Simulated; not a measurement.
Pressure gauges and gaskets: equation-of-state parameters at work

Candidates compared on computed values. Bulk modulus and its pressure derivative give the pressure that a small compression needs; a soft, simple solid makes a sensitive pressure gauge, a stiff one a good anvil or seat.

The reference row is MgO. Hydrostatic compression by 5 % of the volume (V₀/V = 1.0526), no change of phase.

Methods, by column: B₀, B₀′: PBE, Birch–Murnaghan fit of energy against volume; volume per atom: PBE, relaxed cell.

Model: linear estimate = B₀ × compression; P = (B₀/B₀′)[(V₀/V)^B₀′ − 1]; modulus under load = B₀ + B₀′P; relative pressure = P/P_ref.

```csv
crystal,B₀ (GPa),B₀′,V (Å³/atom),measured B₀ (GPa),linear estimate (GPa),Murnaghan pressure (GPa),modulus there (GPa),pressure (relative)
HfSi (rock salt),117,3.7,19.20,–,5.9,6.604,141,0.78
NaF (rock salt),44.8,4.5,12.99,53.1,2.2,2.583,56.4,0.30
bcc Na,7.78,3.7,36.96,7.90,0.39,0.4392,9.41,0.052
"MgO (rock salt), reference",149,4.1,9.62,170,7.5,8.500,184,1.00
```

Model phases, started by placing the elements on a structure type or from a typed cell, with no claim that they are known: HfSi (rock salt). Runs started from generated or typed cells of the structure named: bcc Na; MgO. Spin–orbit coupling is left out unless named.

Arithmetic for bcc Na:

1. linear estimate: 7.78 × 5/100 = 0.39 GPa
2. P = (7.78/3.7) × (1.0526^3.7 − 1) = 0.4392 GPa
3. modulus there: 7.78 + 3.7 × 0.4392 = 9.41 GPa
4. relative pressure: 0.4392/8.500 = 0.052

Arithmetic for MgO:

- linear estimate: 149 × 5/100 = 7.5 GPa
- P = (149/4.1) × (1.0526^4.1 − 1) = 8.500 GPa
- modulus there: 149 + 4.1 × 8.500 = 184 GPa

By relative pressure (highest first): MgO (1.00 ± 0.10), HfSi (rock salt) (0.78 ± 0.078), NaF (0.30 ± 0.031), bcc Na (0.052 ± 0.0052). The ± follows from allowances picked for this note (B₀ 10 %, B₀′ 0.4), carried to first order and added in quadrature, each row's own inputs moving alone; ≈ joins neighbours closer than their two ± added in quadrature.

B₀, computed minus measured: NaF −16 %, bcc Na −2 %, MgO −12 %. First-placed MgO is among the rows that miss most. With the measured B₀ in place of the computed one, relative pressure becomes MgO 1.00, NaF 0.32, bcc Na 0.046, the same order as before.

B₀′ is the least certain number of such a fit, often by half a unit. Where several phases of a formula are at hand, those over 0.1 eV/atom above the lowest were not drawn (by r²SCAN where it compared them, else by the largest value; a layered or molecular lowest phase counts only with a dispersion term); other phases could lie lower still. The rows are a sample and no shortlist: familiar crystals first, some related and some not, whatever their agreement with measurement; tables with many equal figures were not kept. Limits of the draw: no layered crystals, B₀′ of 2 to 8; no unfamiliar magnets, and cubic perovskites only if shown or known to be stable. As a rule kept out of such tables: 4f compounds, open-shell compounds run without a Hubbard term, cells found unstable in the tests at hand, cells close to a higher symmetry, and runs set to a pressure or over 12 % in volume from the crystal's fullest run. A dash marks a value that is not given here.

A measured value of the kinds listed is shown where the reference table holds a checked lead value of that kind for the structure, not marked there as doubtful, approximate or recalled, whatever its agreement with ours; values from the Materials Project, the COD, web pages and sources after 2024 are not used, and direct gaps only where our runs find the gap direct. Measured values: NaF B₀ (static lattice; 0 K value with the zero-point phonon effect removed), bcc Na B₀ (static lattice; 0 K value with the zero-point phonon effect removed), MgO B₀ (static lattice; 0 K value with the zero-point phonon effect removed), as given in Mejia-Rodriguez et al. 2018, arXiv:1807.09216.
